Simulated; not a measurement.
# LiS+ (triplet): one geometry, many settings

What do other methods and options give for LiS+ (triplet) at this geometry, and how long do they take?

Method: the settings change from run to run; program: unnamed code, Gaussian basis.

18 further runs of the same task are left out: 6 for a known fault of the program, 3 that didn't finish, 9 set aside as unsound or not needed. Runs told in other sessions of the task aren't counted.

## Step 1: The system

The geometry is a PBE0/def2-TZVP stationary point (not a proven minimum).

2 atoms, charge 1, spin multiplicity 3.

Atoms are counted from 1 here; the program's logs count them from 0.

Bond lengths: S1–Li2 2.449 Å.

## Step 2: NEVPT2(6,7)/cc-pVDZ

Input file in.yaml:

```yaml
crystal:
  periodic: [false, false, false]
  atoms:
    - {symbol: S, position_ang: [0.000000, 0.000000, 0.000000]}
    - {symbol: Li, position_ang: [0.000000, 0.000000, 2.448900]}
basis:
  gaussian: {orbitals: cc-pVDZ}
total_charge: 1
magnetization: {spin_polarized: false, initial_magnetization: 2}
correlation: {method: sc_nevpt2, electrons: all, active_space: {window: {electrons: 6, orbitals: 7}}}
```

Run with:

```console
$ dft run in.yaml --threads 1 --pin off --events-out ev --progress --plain --max-ram 2393MiB
```

Standard output:

```text
Functional definition: HF
  name "HF"
  cite "Fock, Z. Phys. 61, 126 (1930) doi:10.1007/BF01340294"
  parent pbe
  exchange = exact_x
  correlation = 0
322 factors; integrals over basis functions are off by at most 3.3e-4 eV
mean field evaluation 1: about -11013.5971 eV, gradient 9.5e0 eV
mean field evaluation 2: about -11013.6281 eV, gradient 9.4e0 eV
mean field evaluation 4: about -11013.9567 eV, gradient 5.4e-1 eV
mean field evaluation 8: about -11013.9595 eV, gradient 9.4e-4 eV
mean field evaluation 16: about -11013.2185 eV, gradient 1.1e-1 eV
mean field evaluation 32: about -11013.5693 eV, gradient 2.1e0 eV
mean field evaluation 64: about -11013.2186 eV, gradient 8.8e-7 eV
mean field -11013.95945709 eV, -404.7555445183 hartree, gradient 2.5e-6 eV, S^2 2.000000; 9 other end points of the search recorded, 0 dependent functions left out
reference -11013.95945709 eV, -404.7555445183 hartree; 10, 8 occupied and 22, 24 virtual orbitals, 322 factors
state -11015.23378799 eV, -404.8023753151 hartree
state -11015.23378799 eV, -404.8023753151 hartree; corrected -11016.70511209 eV, -404.8564454782 hartree
Total energy: -11016.70511209 eV, -404.8564454782 hartree
```

Wall time 4.9 s (1 thread of Arm Neoverse V1, shared host).

From the report: 296 determinants; active occupations 1.98, 1.97, 1.00, 1.00, 0.02, 0.01, 0.01.

## Step 3: NEVPT2(2,3)/6-31G

Input file in.yaml:

```yaml
crystal:
  periodic: [false, false, false]
  atoms:
    - {symbol: S, position_ang: [0.000000, 0.000000, 0.000000]}
    - {symbol: Li, position_ang: [0.000000, 0.000000, 2.448900]}
basis:
  gaussian: {orbitals: 6-31G}
total_charge: 1
magnetization: {spin_polarized: false, initial_magnetization: 2}
correlation: {method: sc_nevpt2, electrons: valence, active_space: {window: {electrons: 2, orbitals: 3}}}
scf: {lower_state_search: full}
```

The command is unchanged.

Standard output:

```text
Functional definition: HF
  name "HF"
  cite "Fock, Z. Phys. 61, 126 (1930) doi:10.1007/BF01340294"
  parent pbe
  exchange = exact_x
  correlation = 0
266 factors; integrals over basis functions are off by at most 6.8e-5 eV
mean field evaluation 1: about -11012.8137 eV, gradient 8.8e0 eV
mean field evaluation 2: about -11012.8436 eV, gradient 8.6e0 eV
mean field evaluation 4: about -11013.1569 eV, gradient 5.0e-1 eV
mean field evaluation 8: about -11013.1601 eV, gradient 7.5e-2 eV
mean field evaluation 16: about -11012.4838 eV, gradient 7.5e-2 eV
mean field evaluation 32: about -11012.8110 eV, gradient 1.5e0 eV
mean field evaluation 64: about -11012.4811 eV, gradient 2.3e-1 eV
mean field evaluation 96: about -11013.1602 eV, gradient 2.4e-2 eV
mean field evaluation 128: about -11013.1602 eV, gradient 5.1e-6 eV
mean field -11013.16021239 eV, -404.7261728173 hartree, gradient 5.1e-6 eV, S^2 2.000000; 13 other end points of the search recorded, 0 dependent functions left out
reference -11013.16021239 eV, -404.7261728173 hartree; 10, 8 occupied and 12, 14 virtual orbitals, 266 factors
state -11013.16021239 eV, -404.7261728173 hartree
state -11013.16021239 eV, -404.7261728173 hartree; corrected -11013.70579665 eV, -404.7462226690 hartree
WARN: 1 active orbitals are nearly empty or full. The corrections depend on them more than the energy does, and are more stable in an active space without them
Total energy: -11013.70579665 eV, -404.7462226690 hartree
```

Wall time 0.42 s (1 thread of Arm Neoverse V1, shared host).

From the report: 2 determinants; active occupations 1.00, 1.00, 0.00. The report marks this result as in doubt.

## Step 4: MRCISD+Q(relaxed)(2,6)/cc-pVDZ

Input file in.yaml:

```yaml
crystal:
  periodic: [false, false, false]
  atoms:
    - {symbol: S, position_ang: [0.000000, 0.000000, 0.000000]}
    - {symbol: Li, position_ang: [0.000000, 0.000000, 2.448900]}
basis:
  gaussian: {orbitals: cc-pVDZ}
total_charge: 1
magnetization: {spin_polarized: false, initial_magnetization: 2}
correlation: {method: fic_mrcisd_q_relaxed, electrons: outside_noble_gas, active_space: {window: {electrons: 2, orbitals: 6}, states: [{multiplicity: 3, weights: [0.5, 1, 1]}]}}
```

The command is unchanged.

Standard output:

```text
Functional definition: HF
  name "HF"
  cite "Fock, Z. Phys. 61, 126 (1930) doi:10.1007/BF01340294"
  parent pbe
  exchange = exact_x
  correlation = 0
574 factors; integrals over basis functions are off by at most 2.1e-7 eV
mean field evaluation 1: about -11013.5971 eV, gradient 9.5e0 eV
mean field evaluation 2: about -11013.6281 eV, gradient 9.4e0 eV
mean field evaluation 4: about -11013.9568 eV, gradient 5.4e-1 eV
mean field evaluation 8: about -11013.9595 eV, gradient 9.5e-4 eV
mean field evaluation 16: about -11013.2185 eV, gradient 1.1e-1 eV
mean field evaluation 32: about -11013.5690 eV, gradient 2.1e0 eV
mean field evaluation 64: about -11013.2186 eV, gradient 8.9e-7 eV
mean field -11013.95947025 eV, -404.7555450020 hartree, gradient 2.5e-6 eV, S^2 2.000000; 9 other end points of the search recorded, 0 dependent functions left out
reference -11013.95947025 eV, -404.7555450020 hartree; 10, 8 occupied and 22, 24 virtual orbitals, 574 factors
state -11013.61513799 eV, -404.7428910245 hartree
state -11005.09643508 eV, -404.4298344670 hartree
state -11005.09643508 eV, -404.4298344670 hartree
contracted CI cycle   1: correlation 0.00000000 eV, 0.0000000000 hartree, residual 1.29e1 eV
contracted CI cycle   2: correlation -3.07304200 eV, -0.1129322103 hartree, residual 2.20e0 eV
contracted CI cycle   3: correlation -3.17613520 eV, -0.1167208156 hartree, residual 6.64e-1 eV
contracted CI cycle   4: correlation -3.18711448 eV, -0.1171242968 hartree, residual 2.42e-1 eV
contracted CI cycle   5: correlation -3.18852538 eV, -0.1171761465 hartree, residual 8.57e-2 eV
contracted CI cycle   6: correlation -3.18871279 eV, -0.1171830335 hartree, residual 2.78e-2 eV
contracted CI cycle   7: correlation -3.18873308 eV, -0.1171837794 hartree, residual 7.83e-3 eV
contracted CI cycle   8: correlation -3.18873468 eV, -0.1171838380 hartree, residual 2.56e-3 eV
contracted CI cycle   9: correlation -3.18873483 eV, -0.1171838435 hartree, residual 7.22e-4 eV
state -11013.61513799 eV, -404.7428910245 hartree; corrected -11017.04157105 eV, -404.8688101172 hartree
contracted CI cycle   1: correlation 0.00000000 eV, 0.0000000000 hartree, residual 1.18e1 eV
contracted CI cycle   2: correlation -2.69222161 eV, -0.0989373193 hartree, residual 2.32e0 eV
contracted CI cycle   3: correlation -2.84699772 eV, -0.1046252363 hartree, residual 1.10e0 eV
contracted CI cycle   4: correlation -2.89607316 eV, -0.1064287256 hartree, residual 8.53e-1 eV
contracted CI cycle   5: correlation -2.68574502 eV, -0.0986993090 hartree, residual 4.53e0 eV
contracted CI cycle   6: correlation -2.87453115 eV, -0.1056370712 hartree, residual 7.18e-1 eV
contracted CI cycle   7: correlation -2.90248973 eV, -0.1066645302 hartree, residual 7.14e-1 eV
contracted CI cycle   8: correlation -2.92824566 eV, -0.1076110433 hartree, residual 4.55e-1 eV
contracted CI cycle   9: correlation -2.94080083 eV, -0.1080724372 hartree, residual 4.62e-1 eV
contracted CI cycle  10: correlation -2.92558959 eV, -0.1075134345 hartree, residual 5.39e-1 eV
contracted CI cycle  11: correlation -2.93279453 eV, -0.1077782111 hartree, residual 1.94e-1 eV
contracted CI cycle  12: correlation -2.93501561 eV, -0.1078598341 hartree, residual 1.60e-1 eV
contracted CI cycle  13: correlation -2.93611047 eV, -0.1079000696 hartree, residual 8.93e-2 eV
contracted CI cycle  14: correlation -2.93758517 eV, -0.1079542637 hartree, residual 3.44e-1 eV
contracted CI cycle  15: correlation -2.93598621 eV, -0.1078955032 hartree, residual 6.45e-2 eV
contracted CI cycle  16: correlation -2.93611960 eV, -0.1079004052 hartree, residual 2.92e-2 eV
contracted CI cycle  17: correlation -2.93615846 eV, -0.1079018331 hartree, residual 1.82e-2 eV
contracted CI cycle  18: correlation -2.93618341 eV, -0.1079027501 hartree, residual 2.27e-2 eV
contracted CI cycle  19: correlation -2.93614458 eV, -0.1079013232 hartree, residual 2.91e-2 eV
contracted CI cycle  20: correlation -2.93616665 eV, -0.1079021343 hartree, residual 1.17e-2 eV
contracted CI cycle  21: correlation -2.93617440 eV, -0.1079024191 hartree, residual 9.18e-3 eV
contracted CI cycle  22: correlation -2.93617870 eV, -0.1079025769 hartree, residual 5.79e-3 eV
contracted CI cycle  23: correlation -2.93618433 eV, -0.1079027840 hartree, residual 1.88e-2 eV
contracted CI cycle  24: correlation -2.93617800 eV, -0.1079025514 hartree, residual 4.90e-3 eV
contracted CI cycle  25: correlation -2.93617876 eV, -0.1079025794 hartree, residual 2.26e-3 eV
contracted CI cycle  26: correlation -2.93617897 eV, -0.1079025871 hartree, residual 1.33e-3 eV
contracted CI cycle  27: correlation -2.93617909 eV, -0.1079025914 hartree, residual 1.28e-3 eV
contracted CI cycle  28: correlation -2.93617895 eV, -0.1079025863 hartree, residual 1.84e-3 eV
contracted CI cycle  29: correlation -2.93617904 eV, -0.1079025894 hartree, residual 6.27e-4 eV
contracted CI cycle  30: correlation -2.93617905 eV, -0.1079025900 hartree, residual 3.88e-4 eV
contracted CI cycle  31: correlation -2.93617906 eV, -0.1079025903 hartree, residual 2.78e-4 eV
contracted CI cycle  32: correlation -2.93617907 eV, -0.1079025906 hartree, residual 6.38e-4 eV
contracted CI cycle  33: correlation -2.93617906 eV, -0.1079025903 hartree, residual 2.35e-4 eV
contracted CI cycle   1: correlation 0.00000000 eV, 0.0000000000 hartree, residual 1.18e1 eV
contracted CI cycle   2: correlation -2.69222161 eV, -0.0989373193 hartree, residual 2.32e0 eV
contracted CI cycle   3: correlation -2.84699772 eV, -0.1046252363 hartree, residual 1.10e0 eV
contracted CI cycle   4: correlation -2.89607316 eV, -0.1064287256 hartree, residual 8.53e-1 eV
contracted CI cycle   5: correlation -2.68574502 eV, -0.0986993090 hartree, residual 4.53e0 eV
contracted CI cycle   6: correlation -2.87453115 eV, -0.1056370712 hartree, residual 7.18e-1 eV
contracted CI cycle   7: correlation -2.90248973 eV, -0.1066645302 hartree, residual 7.14e-1 eV
contracted CI cycle   8: correlation -2.92824566 eV, -0.1076110433 hartree, residual 4.55e-1 eV
contracted CI cycle   9: correlation -2.94080083 eV, -0.1080724372 hartree, residual 4.62e-1 eV
contracted CI cycle  10: correlation -2.92558959 eV, -0.1075134345 hartree, residual 5.39e-1 eV
contracted CI cycle  11: correlation -2.93279453 eV, -0.1077782111 hartree, residual 1.94e-1 eV
contracted CI cycle  12: correlation -2.93501561 eV, -0.1078598341 hartree, residual 1.60e-1 eV
contracted CI cycle  13: correlation -2.93611047 eV, -0.1079000696 hartree, residual 8.93e-2 eV
contracted CI cycle  14: correlation -2.93758517 eV, -0.1079542637 hartree, residual 3.44e-1 eV
contracted CI cycle  15: correlation -2.93598621 eV, -0.1078955032 hartree, residual 6.45e-2 eV
contracted CI cycle  16: correlation -2.93611960 eV, -0.1079004052 hartree, residual 2.92e-2 eV
contracted CI cycle  17: correlation -2.93615846 eV, -0.1079018331 hartree, residual 1.82e-2 eV
contracted CI cycle  18: correlation -2.93618341 eV, -0.1079027501 hartree, residual 2.27e-2 eV
contracted CI cycle  19: correlation -2.93614458 eV, -0.1079013232 hartree, residual 2.91e-2 eV
contracted CI cycle  20: correlation -2.93616665 eV, -0.1079021343 hartree, residual 1.17e-2 eV
contracted CI cycle  21: correlation -2.93617440 eV, -0.1079024191 hartree, residual 9.18e-3 eV
contracted CI cycle  22: correlation -2.93617870 eV, -0.1079025769 hartree, residual 5.79e-3 eV
contracted CI cycle  23: correlation -2.93618433 eV, -0.1079027840 hartree, residual 1.88e-2 eV
contracted CI cycle  24: correlation -2.93617800 eV, -0.1079025514 hartree, residual 4.90e-3 eV
contracted CI cycle  25: correlation -2.93617876 eV, -0.1079025794 hartree, residual 2.26e-3 eV
contracted CI cycle  26: correlation -2.93617897 eV, -0.1079025871 hartree, residual 1.33e-3 eV
contracted CI cycle  27: correlation -2.93617909 eV, -0.1079025914 hartree, residual 1.28e-3 eV
contracted CI cycle  28: correlation -2.93617895 eV, -0.1079025863 hartree, residual 1.84e-3 eV
contracted CI cycle  29: correlation -2.93617904 eV, -0.1079025894 hartree, residual 6.27e-4 eV
contracted CI cycle  30: correlation -2.93617905 eV, -0.1079025900 hartree, residual 3.88e-4 eV
contracted CI cycle  31: correlation -2.93617906 eV, -0.1079025903 hartree, residual 2.78e-4 eV
contracted CI cycle  32: correlation -2.93617907 eV, -0.1079025906 hartree, residual 6.38e-4 eV
contracted CI cycle  33: correlation -2.93617906 eV, -0.1079025903 hartree, residual 2.35e-4 eV
state -11005.09643508 eV, -404.4298344670 hartree; corrected -11008.36718622 eV, -404.5500323543 hartree
state -11005.09643508 eV, -404.4298344670 hartree; corrected -11008.36718622 eV, -404.5500323543 hartree
Total energy: -11010.10206319 eV, -404.6137879068 hartree
```

Wall time 3.5 s (1 thread of Arm Neoverse V1, shared host).

From the report: 8 determinants; active occupations (of the averaged states) 0.80, 0.60, 0.60, 0.00, 0.00, 0.00.

## Step 5: CCSDT/6-31G

Input file in.yaml:

```yaml
crystal:
  periodic: [false, false, false]
  atoms:
    - {symbol: S, position_ang: [0.000000, 0.000000, 0.000000]}
    - {symbol: Li, position_ang: [0.000000, 0.000000, 2.448900]}
basis:
  gaussian: {orbitals: 6-31G}
total_charge: 1
magnetization: {spin_polarized: false, initial_magnetization: 2}
hamiltonian: {xc: {name: PBE0}}
correlation: {method: ccsdt, electrons: outside_noble_gas, diis_vectors: 4}
accuracy: high
output: {forces: true}
```

Same command.

Standard output:

```text
Functional definition: PBE0
  name "PBE0"
  cite "Adamo & Barone, J. Chem. Phys. 110, 6158 (1999) doi:10.1063/1.478522"
  cite "Perdew, Burke & Ernzerhof, Phys. Rev. Lett. 77, 3865 (1996) doi:10.1103/PhysRevLett.77.3865"
  parent pbe
  parameter a = 0.25
  parameter kappa = 0.804
  parameter beta = 0.06672455060314922
  exchange = (1 - a)*pbe_x(kappa = kappa, mu = beta*pi^2/3) + a*exact_x
  correlation = pbe_c(beta = beta)
433 factors; integrals over basis functions are off by at most 3.1e-9 eV
mean field evaluation 1: about -11025.4925 eV, gradient 1.6e1 eV
mean field evaluation 2: about -11025.5173 eV, gradient 1.6e1 eV
mean field evaluation 4: about -11026.8047 eV, gradient 2.6e-1 eV
mean field evaluation 8: about -11026.8085 eV, gradient 1.9e-2 eV
mean field evaluation 16: about -11026.8085 eV, gradient 4.7e-8 eV
mean field -11026.80854116 eV, -405.2277396485 hartree, gradient 4.6e-8 eV, S^2 2.000000; 2 other end points of the search recorded, 0 dependent functions left out
mean field evaluation 32: about -11012.7990 eV, gradient 7.1e0 eV
mean field evaluation 64: about -11012.5555 eV, gradient 4.4e-1 eV
6 core orbitals not correlated: weight in the atoms' cores, before any rotation towards them, 1.000 or more for the frozen orbitals, at most 0.000 for the correlated occupied ones
reference -11013.10329593 eV, -404.7240811759 hartree; 4, 2 occupied and 12, 14 virtual orbitals, 433 factors
second order -0.52780732 eV of doubles, -0.03140980 eV of singles
cycle   1  -0.67379411 eV  change   -1.2e-1 eV  update   3.1e-2
cycle   2  -0.72851540 eV  change   -5.5e-2 eV  update   1.2e-2
cycle   3  -0.73450990 eV  change   -6.0e-3 eV  update   4.3e-3
cycle   4  -0.73594493 eV  change   -1.4e-3 eV  update   2.2e-3
cycle   5  -0.73605374 eV  change   -1.1e-4 eV  update   1.0e-3
cycle   6  -0.73601638 eV  change    3.7e-5 eV  update   5.9e-4
cycle   7  -0.73612706 eV  change   -1.1e-4 eV  update   3.1e-4
cycle   8  -0.73621837 eV  change   -9.1e-5 eV  update   1.3e-4
cycle   9  -0.73626713 eV  change   -4.9e-5 eV  update   6.0e-5
cycle  10  -0.73627792 eV  change   -1.1e-5 eV  update   2.8e-5
cycle  11  -0.73628272 eV  change   -4.8e-6 eV  update   1.2e-5
cycle  12  -0.73628420 eV  change   -1.5e-6 eV  update   6.0e-6
cycle  13  -0.73628467 eV  change   -4.7e-7 eV  update   3.2e-6
cycle  14  -0.73628509 eV  change   -4.2e-7 eV  update   2.0e-6
cycle  15  -0.73628555 eV  change   -4.7e-7 eV  update   1.3e-6
cycle  16  -0.73628582 eV  change   -2.7e-7 eV  update   8.0e-7
cycle  17  -0.73628596 eV  change   -1.3e-7 eV  update   4.4e-7
cycle  18  -0.73628599 eV  change   -3.1e-8 eV  update   1.8e-7
cycle  19  -0.73628598 eV  change    6.2e-9 eV  update   1.1e-7
cycle  20  -0.73628597 eV  change    9.7e-9 eV  update   4.7e-8
cycle  21  -0.73628598 eV  change   -4.1e-9 eV  update   2.2e-8
cycle  22  -0.73628597 eV  change    4.2e-9 eV  update   1.4e-8
cycle  23  -0.73628598 eV  change   -1.2e-9 eV  update   8.5e-9
cycle  24  -0.73628597 eV  change    2.2e-9 eV  update   7.7e-9
cycle  25  -0.73628597 eV  change  -2.2e-10 eV  update   4.3e-9
cycle  26  -0.73628597 eV  change   -1.2e-9 eV  update   2.5e-9
cycle  27  -0.73628598 eV  change  -9.7e-10 eV  update   1.1e-9
cycle  28  -0.73628598 eV  change  -2.6e-10 eV  update  5.6e-10
the calculation of the forces begins
Total energy: -11013.83958191 eV, -404.7511391864 hartree
Atom 0 at     0.000000     0.000000     0.000000 Å, force    -0.000000    -0.000000    -0.580991 eV/Å
Atom 1 at     0.000000     0.000000     2.448900 Å, force    -0.000000     0.000000     0.580991 eV/Å
Dipole moment:    -0.000000     0.000000     1.770516 e Å
```

Wall time 6.5 s (1 thread of Arm Neoverse V1, shared host).

From the report: correlation -0.7363 eV; T1 0.015; largest double amplitude 0.03. The orbitals are Kohn-Sham ones, so correlation energy and T1 don't compare with those on Hartree-Fock orbitals.

## Step 6: MP2 on UHF/cc-pVDZ

Input file in.yaml:

```yaml
crystal:
  periodic: [false, false, false]
  atoms:
    - {symbol: S, position_ang: [0.000000, 0.000000, 0.000000]}
    - {symbol: Li, position_ang: [0.000000, 0.000000, 2.448900]}
basis:
  gaussian: {orbitals: cc-pVDZ}
total_charge: 1
magnetization: {spin_polarized: true, initial_magnetization: 2}
correlation: {method: mp2, electrons: outside_noble_gas}
accuracy: high
```

Same command.

Standard output:

```text
Functional definition: HF
  name "HF"
  cite "Fock, Z. Phys. 61, 126 (1930) doi:10.1007/BF01340294"
  parent pbe
  exchange = exact_x
  correlation = 0
604 factors; integrals over basis functions are off by at most 3.6e-9 eV
mean field evaluation 1: about -11013.5591 eV, gradient 8.6e0 eV
mean field evaluation 2: about -11013.5728 eV, gradient 8.5e0 eV
mean field evaluation 4: about -11014.0827 eV, gradient 5.9e-1 eV
mean field evaluation 8: about -11014.0870 eV, gradient 1.4e-3 eV
mean field evaluation 16: about -11013.3132 eV, gradient 1.3e0 eV
mean field evaluation 32: about -11013.5782 eV, gradient 4.1e0 eV
mean field -11014.08696512 eV, -404.7602303519 hartree, gradient 2.2e-8 eV, S^2 2.009899; 7 other end points of the search recorded, 0 dependent functions left out
6 core orbitals not correlated: weight in the atoms' cores, before any rotation towards them, 1.000 or more for the frozen orbitals, at most 0.000 for the correlated occupied ones
reference -11014.08696512 eV, -404.7602303519 hartree; 4, 2 occupied and 22, 24 virtual orbitals, 604 factors
second order -2.32472409 eV of doubles, -0.00000000 eV of singles
Total energy: -11016.41168921 eV, -404.8456623865 hartree
```

It took 0.51 s on 1 thread of Arm Neoverse V1, shared host.

From the report: ⟨S²⟩ of the determinant 2.010 (pure triplet: 2.00).

## Step 7: BCCD(T) on UHF/cc-pVDZ

Changes to in.yaml since step 6:

```diff
@@ -9,3 +9,3 @@
 magnetization: {spin_polarized: true, initial_magnetization: 2}
-correlation: {method: mp2, electrons: outside_noble_gas}
-accuracy: high
+hamiltonian: {pseudopotentials: {relativity: scalar}}
+correlation: {method: bccd_t, electrons: outside_noble_gas}
```

The command is unchanged.

Standard output:

```text
Functional definition: HF
  name "HF"
  cite "Fock, Z. Phys. 61, 126 (1930) doi:10.1007/BF01340294"
  parent pbe
  exchange = exact_x
  correlation = 0
322 factors; integrals over basis functions are off by at most 3.3e-4 eV
mean field evaluation 1: about -11039.6960 eV, gradient 8.6e0 eV
mean field evaluation 2: about -11039.7374 eV, gradient 8.5e0 eV
mean field evaluation 4: about -11040.2459 eV, gradient 5.8e-1 eV
mean field evaluation 8: about -11040.2526 eV, gradient 3.5e-3 eV
mean field evaluation 16: about -11040.2169 eV, gradient 1.3e-1 eV
mean field evaluation 32: about -11039.5521 eV, gradient 7.2e-1 eV
mean field evaluation 64: about -11039.4852 eV, gradient 2.2e-1 eV
mean field evaluation 96: about -11039.4602 eV, gradient 1.8e0 eV
mean field evaluation 128: about -11039.4893 eV, gradient 3.1e-2 eV
mean field -11040.25264906 eV, -405.7218015009 hartree, gradient 2.1e-6 eV, S^2 2.009816; 9 other end points of the search recorded, 0 dependent functions left out
determinant -11040.25264906 eV, -405.7218015009 hartree, with singles and doubles -11043.09444750 eV, -405.8262356675 hartree
determinant -11039.48927932 eV, -405.6937481805 hartree, with singles and doubles -11042.35685258 eV, -405.7991295542 hartree
6 core orbitals not correlated: weight in the atoms' cores, before any rotation towards them, 1.000 or more for the frozen orbitals, at most 0.000 for the correlated occupied ones
reference -11040.25264906 eV, -405.7218015009 hartree; 4, 2 occupied and 22, 24 virtual orbitals, 322 factors
second order -2.32552572 eV of doubles, -0.00000000 eV of singles
cycle   1  -2.84308309 eV  change   -4.5e-2 eV  update   1.2e-2
cycle   2  -2.84631667 eV  change   -3.2e-3 eV  update   3.7e-3
cycle   3  -2.84733869 eV  change   -1.0e-3 eV  update   1.7e-3
cycle   4  -2.84757160 eV  change   -2.3e-4 eV  update   6.2e-4
cycle   5  -2.84760583 eV  change   -3.4e-5 eV  update   2.7e-4
cycle   6  -2.84764281 eV  change   -3.7e-5 eV  update   1.2e-4
cycle   7  -2.84765633 eV  change   -1.4e-5 eV  update   4.1e-5
cycle   8  -2.84765561 eV  change    7.2e-7 eV  update   1.3e-5
cycle   9  -2.84765463 eV  change    9.9e-7 eV  update   4.7e-6
perturbative correction -0.04219200 eV, -0.0015505275 hartree
Total energy: -11043.14249569 eV, -405.8280014057 hartree
Relativity: scalar
```

Wall time 0.84 s (1 thread of Arm Neoverse V1, shared host).

From the report: ⟨S²⟩ of the determinant 2.010 (pure triplet: 2.00); correlation -2.8898 eV; largest double amplitude 0.05.

(Part 1 of 2 ends here.)
